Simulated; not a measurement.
**Question.** Mo (bcc (W type), Im-3m) is relaxed with plane-wave PAW r²SCAN. What lattice parameters of the conventional cell result?

**Answer.** a = 3.150 Å.

Measured, for comparison: a (Å) 3.141 [static lattice; 0 K; as given in Daniel Mejia-Rodriguez, S. B. Trickey, Physical review. B. (2018), arXiv:1807.09216] against 3.150. The calculation is for a static lattice.

The r²SCAN relaxation kept the symmetry of its start. No spin polarisation was allowed.

Potentials: the later of the program's two PAW sets.
